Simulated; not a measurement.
Species: C₂H₄O₂, charge 0, multiplicity 1. SMILES: OC(=O)C
Coordinates optimised at B3LYP-D3(BJ)/def2-TZVP:
```xyz
8

C     -0.0002     0.1555     0.0020
O      0.1796     1.3444     0.0215
O     -1.2408    -0.3915    -0.0081
H     -1.8728     0.3444     0.0037
C      1.0672    -0.8999    -0.0128
H      2.0452    -0.4283    -0.0186
H      0.9651    -1.5397     0.8649
H      0.9497    -1.5333    -0.8929
```
Charge 0, spin multiplicity 1.

Quantity: enthalpy of formation at 298 K, in kcal/mol. Conventions: 6-311+G** with 5d; open shells spin-unrestricted; valence correlation only; non-relativistic; no spin-orbit coupling; six Cartesian d functions in 6-31G* and its kin unless marked 5d; LANL2DZ all-electron up to Ne; dispersion terms only where a functional's name holds one. CBS marks a two-point X^-3 extrapolation of the correlation energy; Hartree-Fock from the larger set. [CCSD(T)-MP2]/basis is that difference in the basis named. Ab initio and DFT rows: single points at B3LYP-D3(BJ) geometries, with unscaled harmonic terms from B3LYP/6-31G* at its own minima, enthalpies of formation by atomisation with measured atoms.

Measured values: G2/97 table in ASE (Curtiss et al.); they hold spin-orbit and core effects, anharmonicity and other conformers. 

Value to compare with, the measured value: -103.4 kcal/mol.

```
level                                                          program  enthalpy of formation at 298 K (kcal/mol)  error
-------------------------------------------------------------  -------  -----------------------------------------  -----
PBE/STO-3G                                                     unnamed                                     -194.0  -90.6
PBE/3-21G                                                      unnamed                                     -100.8    2.6
PBE/LANL2DZ                                                    unnamed                                      -79.2   24.2
PBE/6-31G*                                                     unnamed                                     -127.0  -23.6
PBE/def2-SVP                                                   unnamed                                     -136.0  -32.6
PBE/6-311+G**                                                  unnamed                                     -122.3  -18.9
PBE/def2-TZVPD                                                 unnamed                                     -126.5  -23.1
RI-MP2/CBS(aug-cc-pVTZ,aug-cc-pVQZ)+[CCSD(T)-MP2]/aug-cc-pVTZ  unnamed                                     -102.4    1.0
```

Among the 6 habitual levels, PBE/STO-3G lies farthest from the measured value (-90.6 kcal/mol) and PBE/3-21G nearest (2.6); 2 of 6 lie above it, and their mean absolute error is 32.1 kcal/mol, the median 23.9. One case shows no general order.

The sets are all those run for this method; runs whose electronic state is in doubt are left out.
